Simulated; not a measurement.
Results of HSE06 (plane waves, PAW) for CaCl2 (Pnnm, No. 58).

Settings: plane-wave cutoff 500 eV, 6×4×4 k mesh (along the axes of the cell as run), gaussian smearing 0.02 eV, scalar-relativistic PAW data made under PBE.

Computed at the level's own relaxed cell.

Problem. Estimate the equilibrium volume per atom and band gap that the calculation returns.

Solution. 
equilibrium volume per atom: 28.81 Å³/atom
band gap: 6.87 eV (on the SCF k mesh)

Measured, for comparison: band gap 6.9 eV (temperature not stated, not corrected to a static lattice; as tabulated in Aguado et al. (1999), arXiv:cond-mat/9901145).

Computed values are for the static lattice.

Computing time: about 60 core-minutes (a rough figure).

The program is a first-principles code.
